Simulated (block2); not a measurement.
# DMRG/STO-3G run of BF2 (SMILES F[B]F), part 2 of 2

block2 0.5.4. Earlier steps stand in the parts before.

## 3. The distorted shape: the energy at DMRG/STO-3G

The input, job.py:

```python
import numpy as np
from pyscf import cc, dft, gto, mcscf, mp, scf
from pyblock2._pyscf.ao2mo import integrals as itg
from pyblock2.driver.core import DMRGDriver, SymmetryTypes

geom = """
F      0.583336    -1.429774     0.153609
B      0.279000     0.240500     0.181300
F     -0.802900     0.738900    -0.354600
"""
mol = gto.M(
    atom=geom,
    basis="sto-3g",
    spin=1,
    verbose=4,
    max_memory=2000,
)
print("nao = %d" % (mol.nao))
mf = scf.ROHF(mol)
mf.conv_tol = 1e-10
mf.max_cycle = 200
mf.kernel()
if not mf.converged:
    mf = mf.newton().run(mf.mo_coeff, mf.mo_occ)
print("E(SCF) = %.10f" % (mf.e_tot))
# MP2, CCSD and CCSD(T) with the same frozen core
ref = scf.UHF(mol).run(mf.make_rdm1(), conv_tol=1e-10)
pt = mp.MP2(ref, frozen=3).run()
mycc = cc.CCSD(ref, frozen=3)
mycc.max_cycle = 150
mycc.kernel()
print("E(MP2) = %.10f" % (pt.e_tot))
if mycc.converged:
    print("CCSD total energy = %.10f" % (mycc.e_tot))
    print("CCSD(T) total energy = %.10f" % (mycc.e_tot + mycc.ccsd_t()))
# a few density functionals on the same geometry and basis
ks = dft.UKS(mol, xc="tpss").set(conv_tol=1e-9, verbose=3).run(mf.make_rdm1())
if ks.converged:
    print(f"E(TPSS) = {ks.e_tot:.8f}")
ks = dft.UKS(mol, xc="hse06").set(conv_tol=1e-9, verbose=3).run(mf.make_rdm1())
if ks.converged:
    print(f"E(HSE06) = {ks.e_tot:.8f}")
ks = dft.UKS(mol, xc="lda,vwn5").set(conv_tol=1e-9, verbose=3).run(mf.make_rdm1())
if ks.converged:
    print("E(SVWN5) = %.8f" % (ks.e_tot))
ks = dft.UKS(mol, xc="tpssh").set(conv_tol=1e-9, verbose=3).run(mf.make_rdm1())
if ks.converged:
    print(f"E(TPSSh) = {ks.e_tot:.8f}")
ks = dft.UKS(mol, xc="m06l").set(conv_tol=1e-9, verbose=3).run(mf.make_rdm1())
if ks.converged:
    print("E(M06-L) = %.8f" % (ks.e_tot))
# rotate to MP2 natural orbitals
occ_no, mo = mcscf.addons.make_natural_orbitals(mp.MP2(mf.to_uhf(), frozen=3).run())
mf.mo_coeff = mo
ncas, n_elec, spin, ecore, h1e, g2e, orb_sym = itg.get_rhf_integrals(mf, ncore=3, ncas=12, pg_symm=False, g2e_symm=1)
driver = DMRGDriver(scratch="./tmp", symm_type=SymmetryTypes.SU2, stack_mem=1500 << 20, n_threads=1)
# order the orbitals along the chain
idx = driver.orbital_reordering(h1e, g2e, method="fiedler")
print("orbital order:", idx.tolist())
h1e = h1e[np.ix_(idx, idx)]
g2e = g2e[np.ix_(idx, idx, idx, idx)]
orb_sym = np.array(orb_sym)[idx]
driver.initialize_system(n_sites=ncas, n_elec=n_elec, spin=spin, orb_sym=orb_sym)
mpo = driver.get_qc_mpo(h1e=h1e, g2e=g2e, ecore=ecore, iprint=1)
occs = np.array([1.7] * 8 + [1.0] * 1 + [0.3] * 3)[idx]
ket = driver.get_random_mps(tag="GS", bond_dim=25, nroots=1, occs=occs)
bond_dims = [25] * 2 + [50] * 2 + [100] * 2
noises = [0.0001] * 2 + [0.0001] * 2 + [1e-05] * 2 + [0]
thrds = [1e-08] * 6
e = driver.dmrg(mpo, ket, n_sweeps=12, tol=1e-06, bond_dims=bond_dims, noises=noises, thrds=thrds, iprint=1)
ms, dws, es = driver.get_dmrg_results()
print("DW = %.3e" % (dws[-1]))
print(f"total energy = {e:.10f}")
dm1 = driver.get_1pdm(ket)
print("NOONs =", np.round(np.linalg.eigvalsh(dm1)[::-1], 5).tolist())
c_act = mf.mo_coeff[:, 3:15][:, idx]
dm_ao = c_act @ dm1 @ c_act.T + 2 * mf.mo_coeff[:, :3] @ mf.mo_coeff[:, :3].T
print("dipole / D =", np.round(scf.hf.dip_moment(mol, dm_ao, verbose=0), 4).tolist())
print(f"largest bipartite entropy = {max(driver.get_bipartite_entanglement(ket)):.4f}")
# FCI check
ci = mcscf.CASCI(mf, 12, (9, 8))
ci.fix_spin_(ss=0.75)
ci.fcisolver.conv_tol = 1e-10
ci.fcisolver.max_cycle = 200
ci.kernel()
print("exact diagonalisation = %.10f" % (ci.e_tot))
```

Run with:

```bash
$ python job.py
```

The log of the run:

```text
[INPUT] verbose = 4
[INPUT] num. atoms = 3
[INPUT] num. electrons = 23
[INPUT] charge = 0
[INPUT] spin (= nelec alpha-beta = 2S) = 1
[INPUT] symmetry False subgroup None
[INPUT] Mole.unit = angstrom
[INPUT] Symbol           X                Y                Z      unit          X                Y                Z       unit  Magmom
[INPUT]  1 F      0.583336000000  -1.429774000000   0.153609000000 AA    1.102345278599  -2.701881280024   0.290278940268 Bohr   0.0
[INPUT]  2 B      0.279000000000   0.240500000000   0.181300000000 AA    0.527233588754   0.454479132958   0.342607346384 Bohr   0.0
[INPUT]  3 F     -0.802900000000   0.738900000000  -0.354600000000 AA   -1.517261105413   1.396318633441  -0.670096883771 Bohr   0.0

nuclear repulsion = 48.593030268573
number of shells = 9
number of NR pGTOs = 45
number of NR cGTOs = 15
basis = sto-3g
ecp = {}
CPU time:         0.36
nao = 15

******** <class 'pyscf.scf.rohf.ROHF'> ********
method = ROHF
initial guess = minao
damping factor = 0
level_shift factor = 0
DIIS = <class 'pyscf.scf.diis.CDIIS'>
diis_start_cycle = 1
diis_space = 8
diis_damp = 0
SCF conv_tol = 1e-10
SCF conv_tol_grad = None
SCF max_cycles = 200
direct_scf = True
direct_scf_tol = 1e-13
chkfile to save SCF result = tmpooi05yko
max_memory 2000 MB (current use 109 MB)
num. doubly occ = 11  num. singly occ = 1
Set gradient conv threshold to 1e-05
init E= -220.115969621973
[... the frontier-level lines of each cycle are left out ...]
cycle= 1 E= -220.221282100717  delta_E= -0.105  |g|= 0.488  |ddm|= 1.51
cycle= 2 E= -220.30135982201  delta_E= -0.0801  |g|= 0.389  |ddm|= 1.11
cycle= 3 E= -220.379691120696  delta_E= -0.0783  |g|= 0.0607  |ddm|= 0.471
cycle= 4 E= -220.38586116132  delta_E= -0.00617  |g|= 0.0363  |ddm|= 0.144
cycle= 5 E= -220.389375679758  delta_E= -0.00351  |g|= 0.0168  |ddm|= 0.148
cycle= 6 E= -220.389931167237  delta_E= -0.000555  |g|= 0.00429  |ddm|= 0.0666
cycle= 7 E= -220.389956343085  delta_E= -2.52e-05  |g|= 0.00177  |ddm|= 0.0111
cycle= 8 E= -220.389960939715  delta_E= -4.6e-06  |g|= 0.00036  |ddm|= 0.00574
cycle= 9 E= -220.389961108683  delta_E= -1.69e-07  |g|= 9.59e-05  |ddm|= 0.0015
cycle= 10 E= -220.389961127694  delta_E= -1.9e-08  |g|= 3.15e-05  |ddm|= 0.000598
cycle= 11 E= -220.389961130265  delta_E= -2.57e-09  |g|= 6.07e-06  |ddm|= 0.000142
cycle= 12 E= -220.389961130307  delta_E= -4.15e-11  |g|= 1.99e-06  |ddm|= 2.63e-05
Extra cycle  E= -220.389961130314  delta_E= -7.33e-12  |g|= 9.64e-07  |ddm|= 5.21e-06
converged SCF energy = -220.389961130314
E(SCF) = -220.3899611303

******** <class 'pyscf.scf.uhf.UHF'> ********
method = UHF
initial guess = minao
damping factor = 0
level_shift factor = 0
DIIS = <class 'pyscf.scf.diis.CDIIS'>
diis_start_cycle = 1
diis_space = 8
diis_damp = 0
SCF conv_tol = 1e-10
SCF conv_tol_grad = None
SCF max_cycles = 50
direct_scf = True
direct_scf_tol = 1e-13
chkfile to save SCF result = tmpffsip58z
max_memory 2000 MB (current use 115 MB)
number electrons alpha = 12  beta = 11
Set gradient conv threshold to 1e-05
init E= -220.389961130314
cycle= 1 E= -220.391495489858  delta_E= -0.00153  |g|= 0.0198  |ddm|= 0.056
cycle= 2 E= -220.39226844865  delta_E= -0.000773  |g|= 0.0156  |ddm|= 0.0387
cycle= 3 E= -220.393442919616  delta_E= -0.00117  |g|= 0.0105  |ddm|= 0.0819
cycle= 4 E= -220.394450288886  delta_E= -0.00101  |g|= 0.00518  |ddm|= 0.116
cycle= 5 E= -220.394667982543  delta_E= -0.000218  |g|= 0.0012  |ddm|= 0.0709
cycle= 6 E= -220.394672180861  delta_E= -4.2e-06  |g|= 0.000565  |ddm|= 0.00479
cycle= 7 E= -220.394672998809  delta_E= -8.18e-07  |g|= 0.000296  |ddm|= 0.00288
cycle= 8 E= -220.39467330133  delta_E= -3.03e-07  |g|= 0.000149  |ddm|= 0.00144
cycle= 9 E= -220.394673393046  delta_E= -9.17e-08  |g|= 7.46e-05  |ddm|= 0.000932
cycle= 10 E= -220.394673416331  delta_E= -2.33e-08  |g|= 3.09e-05  |ddm|= 0.000499
cycle= 11 E= -220.394673419842  delta_E= -3.51e-09  |g|= 1.04e-05  |ddm|= 0.000185
cycle= 12 E= -220.394673420104  delta_E= -2.62e-10  |g|= 4.32e-06  |ddm|= 3.9e-05
cycle= 13 E= -220.394673420166  delta_E= -6.13e-11  |g|= 6.59e-07  |ddm|= 2.73e-05
Extra cycle  E= -220.394673420166  delta_E= -5.68e-13  |g|= 3.91e-07  |ddm|= 1.39e-06
converged SCF energy = -220.394673420166  <S^2> = 0.80360824  2S+1 = 2.0529084

******** <class 'pyscf.mp.ump2.UMP2'> ********
nocc = (np.int64(9), np.int64(8)), nmo = (12, 12)
frozen orbitals 3
max_memory 2000 MB (current use 124 MB)
E(UMP2) = -220.468168436938  E_corr = -0.0734950167714115
E(SCS-UMP2) = -220.468988332474  E_corr = -0.0743149123077087
E_corr(same-spin) = -0.0160143551745981
E_corr(oppo-spin) = -0.0574806615968133

******** <class 'pyscf.cc.uccsd.UCCSD'> ********
CC2 = 0
CCSD nocc = (np.int64(9), np.int64(8)), nmo = (12, 12)
frozen orbitals 3
max_cycle = 150
direct = 0
conv_tol = 1e-07
conv_tol_normt = 1e-06
diis_space = 6
diis_start_cycle = 0
diis_start_energy_diff = 1e+09
max_memory 2000 MB (current use 124 MB)
Init t2, MP2 energy = -0.073495016746167
Init E_corr(UCCSD) = -0.0734950167463456
cycle = 1  E_corr(UCCSD) = -0.0803380993141549  dE = -0.00684308257  norm(t1,t2) = 0.105951
cycle = 2  E_corr(UCCSD) = -0.0910435835769029  dE = -0.0107054843  norm(t1,t2) = 0.0435334
cycle = 3  E_corr(UCCSD) = -0.092943990910279  dE = -0.00190040733  norm(t1,t2) = 0.0291306
cycle = 4  E_corr(UCCSD) = -0.0976824619690573  dE = -0.00473847106  norm(t1,t2) = 0.0163936
cycle = 5  E_corr(UCCSD) = -0.0975504802999409  dE = 0.000131981669  norm(t1,t2) = 0.00580853
cycle = 6  E_corr(UCCSD) = -0.0976144391760648  dE = -6.39588761e-05  norm(t1,t2) = 0.00203154
cycle = 7  E_corr(UCCSD) = -0.0977439499702862  dE = -0.000129510794  norm(t1,t2) = 0.00107506
cycle = 8  E_corr(UCCSD) = -0.0977006626908714  dE = 4.32872794e-05  norm(t1,t2) = 0.000479527
cycle = 9  E_corr(UCCSD) = -0.0977007453861119  dE = -8.26952405e-08  norm(t1,t2) = 0.000263474
cycle = 10  E_corr(UCCSD) = -0.0976950829195035  dE = 5.66246661e-06  norm(t1,t2) = 0.000126785
cycle = 11  E_corr(UCCSD) = -0.0976979465016332  dE = -2.86358213e-06  norm(t1,t2) = 5.83509e-05
cycle = 12  E_corr(UCCSD) = -0.0976977620740155  dE = 1.84427618e-07  norm(t1,t2) = 3.01495e-05
cycle = 13  E_corr(UCCSD) = -0.0976966738312426  dE = 1.08824277e-06  norm(t1,t2) = 1.71691e-05
cycle = 14  E_corr(UCCSD) = -0.0976967950598065  dE = -1.21228564e-07  norm(t1,t2) = 7.0125e-06
cycle = 15  E_corr(UCCSD) = -0.0976968423595551  dE = -4.72997486e-08  norm(t1,t2) = 3.94707e-06
cycle = 16  E_corr(UCCSD) = -0.0976970210903893  dE = -1.78730834e-07  norm(t1,t2) = 1.92684e-06
cycle = 17  E_corr(UCCSD) = -0.0976970327757581  dE = -1.16853688e-08  norm(t1,t2) = 8.47651e-07
UCCSD converged
E(UCCSD) = -220.492370452942  E_corr = -0.09769703277575807
E(MP2) = -220.4681684369
CCSD total energy = -220.4923704529
UCCSD(T) correction = -0.00842789706879448
CCSD(T) total energy = -220.5007983500
radial grids:
    Treutler-Ahlrichs [JCP 102, 346 (1995); DOI:10.1063/1.469408] (M4) radial grids

becke partition: Becke, JCP 88, 2547 (1988); DOI:10.1063/1.454033
pruning grids: <function nwchem_prune at 0x7c5a61ebbb00>
grids dens level: 3
symmetrized grids: False
atomic radii adjust function: <function treutler_atomic_radii_adjust at 0x7c5a5e0e00e0>
tot grids = 42576
converged SCF energy = -221.327898617464  <S^2> = 0.75566099  2S+1 = 2.005653
E(TPSS) = -221.32789862
radial grids:
    Treutler-Ahlrichs [JCP 102, 346 (1995); DOI:10.1063/1.469408] (M4) radial grids

becke partition: Becke, JCP 88, 2547 (1988); DOI:10.1063/1.454033
pruning grids: <function nwchem_prune at 0x7c5a61ebbb00>
grids dens level: 3
symmetrized grids: False
atomic radii adjust function: <function treutler_atomic_radii_adjust at 0x7c5a5e0e00e0>
tot grids = 42576
converged SCF energy = -221.100167499474  <S^2> = 0.75705938  2S+1 = 2.007047
E(HSE06) = -221.10016750
radial grids:
    Treutler-Ahlrichs [JCP 102, 346 (1995); DOI:10.1063/1.469408] (M4) radial grids

becke partition: Becke, JCP 88, 2547 (1988); DOI:10.1063/1.454033
pruning grids: <function nwchem_prune at 0x7c5a61ebbb00>
grids dens level: 3
symmetrized grids: False
atomic radii adjust function: <function treutler_atomic_radii_adjust at 0x7c5a5e0e00e0>
tot grids = 42576
converged SCF energy = -219.698699668033  <S^2> = 0.75312885  2S+1 = 2.0031264
E(SVWN5) = -219.69869967
radial grids:
    Treutler-Ahlrichs [JCP 102, 346 (1995); DOI:10.1063/1.469408] (M4) radial grids

becke partition: Becke, JCP 88, 2547 (1988); DOI:10.1063/1.454033
pruning grids: <function nwchem_prune at 0x7c5a61ebbb00>
grids dens level: 3
symmetrized grids: False
atomic radii adjust function: <function treutler_atomic_radii_adjust at 0x7c5a5e0e00e0>
tot grids = 42576
converged SCF energy = -221.311364965104  <S^2> = 0.75653706  2S+1 = 2.0065264
E(TPSSh) = -221.31136497
radial grids:
    Treutler-Ahlrichs [JCP 102, 346 (1995); DOI:10.1063/1.469408] (M4) radial grids

becke partition: Becke, JCP 88, 2547 (1988); DOI:10.1063/1.454033
pruning grids: <function nwchem_prune at 0x7c5a61ebbb00>
grids dens level: 3
symmetrized grids: False
atomic radii adjust function: <function treutler_atomic_radii_adjust at 0x7c5a5e0e00e0>
tot grids = 42576
converged SCF energy = -221.273368348103  <S^2> = 0.7544212  2S+1 = 2.0044163
E(M06-L) = -221.27336835

******** <class 'pyscf.mp.ump2.UMP2'> ********
nocc = (np.int64(9), np.int64(8)), nmo = (12, 12)
frozen orbitals 3
max_memory 2000 MB (current use 136 MB)
E(UMP2) = -220.468587310361  E_corr = -0.0786261800468148
E(SCS-UMP2) = -220.470194007787  E_corr = -0.0802328774728135
E_corr(same-spin) = -0.0162906214423434
E_corr(oppo-spin) = -0.0623355586044714
orbital order: [2, 3, 1, 7, 9, 8, 10, 0, 11, 5, 4, 6]
integral symmetrize error =  0.0
integral cutoff error =  0.0
mpo terms =      12236

Build MPO | Nsites =    12 | Nterms =      12236 | Algorithm = FastBIP | Cutoff = 1.00e-20
 Site =     0 /    12 .. Mmpo =    14 DW = 0.00e+00 NNZ =       14 SPT = 0.0000 Tmvc = 0.001 T = 0.002
 Site =     1 /    12 .. Mmpo =    46 DW = 0.00e+00 NNZ =      214 SPT = 0.6677 Tmvc = 0.001 T = 0.002
 Site =     2 /    12 .. Mmpo =    68 DW = 0.00e+00 NNZ =      429 SPT = 0.8629 Tmvc = 0.001 T = 0.002
 Site =     3 /    12 .. Mmpo =    98 DW = 0.00e+00 NNZ =      723 SPT = 0.8915 Tmvc = 0.001 T = 0.003
 Site =     4 /    12 .. Mmpo =   136 DW = 0.00e+00 NNZ =     1049 SPT = 0.9213 Tmvc = 0.001 T = 0.003
 Site =     5 /    12 .. Mmpo =   182 DW = 0.00e+00 NNZ =     1360 SPT = 0.9451 Tmvc = 0.001 T = 0.003
 Site =     6 /    12 .. Mmpo =   136 DW = 0.00e+00 NNZ =     5505 SPT = 0.7776 Tmvc = 0.001 T = 0.005
 Site =     7 /    12 .. Mmpo =    98 DW = 0.00e+00 NNZ =     1045 SPT = 0.9216 Tmvc = 0.000 T = 0.002
 Site =     8 /    12 .. Mmpo =    68 DW = 0.00e+00 NNZ =      721 SPT = 0.8918 Tmvc = 0.000 T = 0.001
 Site =     9 /    12 .. Mmpo =    46 DW = 0.00e+00 NNZ =      425 SPT = 0.8641 Tmvc = 0.000 T = 0.001
 Site =    10 /    12 .. Mmpo =    14 DW = 0.00e+00 NNZ =      214 SPT = 0.6677 Tmvc = 0.000 T = 0.000
 Site =    11 /    12 .. Mmpo =     1 DW = 0.00e+00 NNZ =       14 SPT = 0.0000 Tmvc = 0.000 T = 0.000
Ttotal =      0.024 Tmvc-total = 0.006 MPO bond dimension =   182 MaxDW = 0.00e+00
NNZ =        11713 SIZE =        97060 SPT = 0.8793

Rank =     0 Ttotal =      0.025 MPO method = FastBipartite bond dimension =     182 NNZ =        11713 SIZE =        97060 SPT = 0.8793

Sweep =    0 | Direction =  forward | Bond dimension =   25 | Noise =  1.00e-04 | Dav threshold =  1.00e-08
Time elapsed =      0.152 | E =    -220.4845089887 | DW = 4.30259e-05

Sweep =    1 | Direction = backward | Bond dimension =   25 | Noise =  1.00e-04 | Dav threshold =  1.00e-08
Time elapsed =      0.347 | E =    -220.4980709915 | DE = -1.36e-02 | DW = 1.58098e-04

Sweep =    2 | Direction =  forward | Bond dimension =   50 | Noise =  1.00e-04 | Dav threshold =  1.00e-08
Time elapsed =      0.587 | E =    -220.5017851973 | DE = -3.71e-03 | DW = 2.66355e-05

Sweep =    3 | Direction = backward | Bond dimension =   50 | Noise =  1.00e-04 | Dav threshold =  1.00e-08
Time elapsed =      0.914 | E =    -220.5024877237 | DE = -7.03e-04 | DW = 5.53609e-05

Sweep =    4 | Direction =  forward | Bond dimension =  100 | Noise =  1.00e-05 | Dav threshold =  1.00e-08
Time elapsed =      1.510 | E =    -220.5031699113 | DE = -6.82e-04 | DW = 2.35426e-06

Sweep =    5 | Direction = backward | Bond dimension =  100 | Noise =  1.00e-05 | Dav threshold =  1.00e-08
Time elapsed =      2.251 | E =    -220.5032518946 | DE = -8.20e-05 | DW = 5.06276e-06

Sweep =    6 | Direction =  forward | Bond dimension =  100 | Noise =  0.00e+00 | Dav threshold =  1.00e-07
Time elapsed =      2.941 | E =    -220.5032591695 | DE = -7.27e-06 | DW = 4.69761e-06

Sweep =    7 | Direction = backward | Bond dimension =  100 | Noise =  0.00e+00 | Dav threshold =  1.00e-07
Time elapsed =      3.659 | E =    -220.5032669953 | DE = -7.83e-06 | DW = 4.66751e-06

Sweep =    8 | Direction =  forward | Bond dimension =  100 | Noise =  0.00e+00 | Dav threshold =  1.00e-07
Time elapsed =      4.475 | E =    -220.5032670764 | DE = -8.11e-08 | DW = 4.67517e-06

DW = 4.675e-06
total energy = -220.5032670764
NOONs = [1.99949, 1.99935, 1.99025, 1.98726, 1.97739, 1.97698, 1.97066, 1.92277, 1.01106, 0.07718, 0.06263, 0.025]
dipole / D = [-0.5065, 0.8119, -0.1834]
largest bipartite entropy = 0.4384

******** <class 'pyscf.mcscf.casci.CASCI'> ********
CAS (9e+8e, 12o), ncore = 3, nvir = 0
natorb = False
canonicalization = True
sorting_mo_energy = False
max_memory 2000 MB (current use 348 MB)
******** <class 'pyscf.fci.addons.SpinPenaltyFCISolver'> ********
max. cycles = 200
conv_tol = 1e-10
davidson only = True
linear dependence = 1e-12
level shift = 0.001
max iter space = 12
max_memory 2000 MB
nroots = 1
pspace_size = 400
spin = None
Density matrix diagonal elements [1.99939241 1.99935392 1.98676752 1.97115741 1.98539547 1.97718198
 1.96799237 1.9210962  1.01295461 0.08184191 0.07112608 0.02574011]
CASCI converged
CASCI E = -220.503292276571  E(CI) = -74.4116214215158  S^2 = 0.7500000
exact diagonalisation = -220.5032922766
```

Wall time 12 s (1 thread of Intel Xeon 6975P-C (Granite Rapids), shared host); peak memory 0.32 GiB.

## 4. What came out

What follows sums up all 2 parts.

At DMRG/STO-3G, 3 core orbitals frozen:

| quantity | value |
| --- | --- |
| run 1, DMRG/STO-3G: total energy | -220.56929 Eh |
| run 1, DMRG/STO-3G: dipole moment (of the density that the program reports) | 0.08 D |
| distorted shape: total energy | -220.50327 Eh |
| distorted shape: dipole moment (of the density that the program reports) | 0.97 D |
| energy change with the F1–B2 bond stretched from 1.306 to 1.698 Å | 1.796 eV |

In words: With the F1–B2 bond stretched from 1.306 to 1.698 Å the energy rises by 1.80 eV (41 kcal/mol). The first shape isn't relaxed at this level, so the change isn't measured from a minimum. The minimal basis adds a large error of its own.
